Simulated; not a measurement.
**Cu: computed property card**

Cu:
```cif
data_Cu4
_chemical_formula_sum 'Cu4'
_space_group_name_H-M_alt 'Fm-3m'
_space_group_IT_number 225
_space_group_name_Hall '-F 4 2 3'
_cell_length_a 3.62880
_cell_length_b 3.62880
_cell_length_c 3.62880
_cell_angle_alpha 90.000
_cell_angle_beta 90.000
_cell_angle_gamma 90.000
loop_
_atom_site_label
_atom_site_type_symbol
_atom_site_symmetry_multiplicity
_atom_site_Wyckoff_symbol
_atom_site_fract_x
_atom_site_fract_y
_atom_site_fract_z
_atom_site_occupancy
Cu1 Cu 4 a 0.00000 0.00000 0.00000 1
```
(The calculation used a cell of 1 atom; values per cell refer to that cell.)

Space group Fm-3m (No. 225), fcc (Cu type); conventional cell a = b = c = 3.6288 Å, α = β = γ = 90.00°.

Method: the unnamed program at the PBE level (PAW). Geometry: relaxed at this level of theory. Other levels are named where they apply.

Cell and energy:

- Volume per atom = 11.95 Å³
- Density = 8.83 g/cm³

Electronic structure:

- Electronic character = metallic (no gap)
- Density of states at the Fermi level = 0.31 states/eV per atom (mean over ±0.08 eV)

Mechanics:

Bulk modulus (Birch–Murnaghan fit): 141 GPa
Pressure derivative B′: 5.0
Elastic constants (relaxed ions, GPa): C11 = 177, C12 = 124, C44 = 78.9
Mechanical stability: stable (all eigenvalues of C positive)
Hill bulk and shear moduli: 142 and 51.2 GPa
Young's modulus: 137 GPa
Poisson's ratio: 0.34
Debye temperature from the elastic constants: 352 K

Measured values beside these (the calculation is for a static lattice, so differences also hold thermal and zero-point effects unless the basis says static lattice):

```tsv
quantity	measured	PBE	basis and source
a (Å)	3.595	3.629	static lattice; 0 K; as given in Gábor I. Csonka, John P. Perdew, Adrienn Ruzsinszky et al., Physical Review B (2009), arXiv:0903.4037
B₀ (GPa)	144	141	static lattice; 0 K; 0 K value with the zero-point phonon effect removed; as given in Daniel Mejia-Rodriguez, S. B. Trickey, Physical review. B. (2018), arXiv:1807.09216
C11 (GPa)	176	177	0 K or low temperature; 0 K; extrapolated to 0 K; zero-point effects included; as given in Cristiano Malica, Andrea Dal Corso, Journal of Physics Condensed Matter (2021), arXiv:2109.00459
C12 (GPa)	125	124	0 K or low temperature; 0 K; extrapolated to 0 K; zero-point effects included; as given in Cristiano Malica, Andrea Dal Corso, Journal of Physics Condensed Matter (2021), arXiv:2109.00459
C44 (GPa)	81.8	78.9	0 K or low temperature; 0 K; extrapolated to 0 K; zero-point effects included; as given in Cristiano Malica, Andrea Dal Corso, Journal of Physics Condensed Matter (2021), arXiv:2109.00459
```

Symmetry was held in the PBE relaxation. The run is not spin-polarised. As this level gives no gap, shear constants depend on the k-mesh and smearing (Fermi–Dirac, 0.1 eV here).

Potentials: the later of the program's two PAW sets.
